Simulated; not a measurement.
Chalcopyrite AgInSe2, treated with r²SCAN+rVV10 (plane waves, PAW).

Numerical settings: plane-wave cutoff 560 eV, 8×8×8 k mesh, Fermi–Dirac smearing 0.01 eV, no spin polarisation, scalar-relativistic PAW data made under PBE.

Cell (relaxed at this level):

```cif
data_Ag4In4Se8
_chemical_formula_sum 'In4 Ag4 Se8'
_space_group_name_H-M_alt 'I-42d'
_space_group_IT_number 122
_space_group_name_Hall 'I -4 2bw'
_cell_length_a 6.11639
_cell_length_b 6.11639
_cell_length_c 11.80183
_cell_angle_alpha 90.000
_cell_angle_beta 90.000
_cell_angle_gamma 90.000
loop_
_atom_site_label
_atom_site_type_symbol
_atom_site_symmetry_multiplicity
_atom_site_Wyckoff_symbol
_atom_site_fract_x
_atom_site_fract_y
_atom_site_fract_z
_atom_site_occupancy
In1 In 4 b 0.00000 0.00000 0.50000 1
Ag1 Ag 4 a 0.00000 0.00000 0.00000 1
Se1 Se 8 d 0.25000 0.24457 0.37500 1
```
(The calculation used a cell of 8 atoms; values per cell refer to that cell.)

Question: Predict the band gap.

Answer: 
- band gap: 0.36 eV

Measured, for comparison: band gap 1.24 eV (temperature not stated, not corrected to a static lattice, direct or pseudo-direct at Γ; as tabulated in Ghosh et al. (2024), arXiv:2401.16805).

Spin–orbit coupling is not included.

Static lattice: no zero-point or thermal effects.

The result took very roughly 4 core-minutes.

The program is a quantum-chemistry and plane-wave code.
